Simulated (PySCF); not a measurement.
**B3LYP/cc-pVTZ run of CH3N (methanimine)**

What is the energy change on altering one bond length of CH3N (methanimine) at B3LYP/cc-pVTZ? Input form: a Python script.

Program for the calculation: PySCF 2.14.0.

2 further runs of the same task are left out: 2 set aside as unsound or not needed.

**The experiment to reproduce.**

From NIST CCCBDB, for the gas: dipole moment 2 D.

The results are compared with them further down.

## Step 1: Starting point

CH3N has 5 atoms, charge 0, and is taken as a singlet. SMILES: `C=N`. The coordinates come from a PBE0-D4/def2-TZVP relaxation.

Bond lengths: C1–N2 1.261 Å, C1–H3 1.096 Å, C1–H4 1.092 Å, N2–H5 1.021 Å. Angles: C1–N2–H5 111.0°, N2–C1–H3 124.9°, N2–C1–H4 118.8°, H3–C1–H4 116.3°.

## Step 2: A single-point energy at B3LYP/cc-pVTZ

Input file mol.xyz:

```xyz
5
CH3N
C     -0.037200    -0.386500     0.038000
N      0.623200     0.654300    -0.225900
H     -1.090200    -0.400600     0.342700
H      0.457500    -1.356900    -0.036200
H      0.046700     1.489800    -0.118600
```

Input file input.py:

```python
from pyscf import gto, dft

system = gto.M(
    atom='mol.xyz',
    spin=0,
    basis='cc-pvtz',
    verbose=4,
    max_memory=1860,
)

mf = dft.RKS(system)
mf.xc = 'b3lyp'
mf.grids.level = 5
mf.conv_tol = 1e-10
mf.kernel()
if not mf.converged:
    mf = mf.newton().run(mf.mo_coeff, mf.mo_occ)

energy = mf.e_tot
print('E(%s) = %.9f' % ('B3LYP', energy))
```

Run with:

```console
$ OMP_NUM_THREADS=1 python input.py
```

What it wrote:

```text
PySCF version 2.14.0

[... 71 lines left out ...]
converged SCF energy = -94.6693851292465
E(B3LYP) = -94.669385129
```

Wall time 9 s (1 thread of Intel Xeon Platinum 8488C (Sapphire Rapids), shared host); peak memory 0.49 GiB.

## Step 3: The distorted shape, same level

Input file calc.py:

```python
from pyscf import gto, dft

molecule = gto.Mole()
molecule.atom = '''
C     -0.235299    -0.698706     0.117161
N      0.623200     0.654300    -0.225900
H     -1.288299    -0.712806     0.421861
H      0.259401    -1.669106     0.042961
H      0.046700     1.489800    -0.118600
'''
molecule.max_memory = 1860
molecule.charge = 0
molecule.verbose = 3
molecule.basis = 'cc-pvtz'
molecule.build()

mf = dft.RKS(molecule, xc='b3lyp')
mf.grids.level = 5
mf.conv_tol = 1e-10
mf.kernel()
if not mf.converged:
    mf = mf.newton().run(mf.mo_coeff, mf.mo_occ)

etot = mf.e_tot
print('E = %.10f Eh' % etot)
```

Run with:

```console
$ OMP_NUM_THREADS=1 python calc.py
```

What it wrote:

```text
converged SCF energy = -94.5758756361951
E = -94.5758756362 Eh
```

Run time: 9 s. Hardware: 1 thread of Intel Xeon Platinum 8488C (Sapphire Rapids), shared host; peak memory 0.5 GiB.

## Step 4: Summary of results

Level: B3LYP/cc-pVTZ.

```
                                                         quantity         value
                                        first shape: total energy  -94.66939 Eh
                                       first shape: dipole moment        1.93 D
                                         first shape: HOMO energy      -7.49 eV
                                         first shape: LUMO energy      -0.62 eV
                                       first shape: HOMO–LUMO gap       6.87 eV
                                    distorted shape: total energy  -94.57588 Eh
                                   distorted shape: dipole moment        2.26 D
                                     distorted shape: HOMO energy      -7.61 eV
                                     distorted shape: LUMO energy      -2.67 eV
                                   distorted shape: HOMO–LUMO gap       4.95 eV
energy change with the C1–N2 bond stretched from 1.261 to 1.639 Å      2.545 eV
```

What this shows: With the C1–N2 bond stretched from 1.261 to 1.639 Å the energy rises by 2.54 eV (59 kcal/mol). The first shape isn't relaxed at this level, so the change isn't measured from a minimum. Mulliken charges (first shape) run from -0.23 on N2 to +0.14 on H5; they depend strongly on the basis. Experiment gives 2.00 D for the dipole moment (NIST CCCBDB), so the computed value is 0.07 D (3 %) too low. Mulliken charges (distorted shape) run from -0.30 on N2 to +0.16 on H5; they depend strongly on the basis.
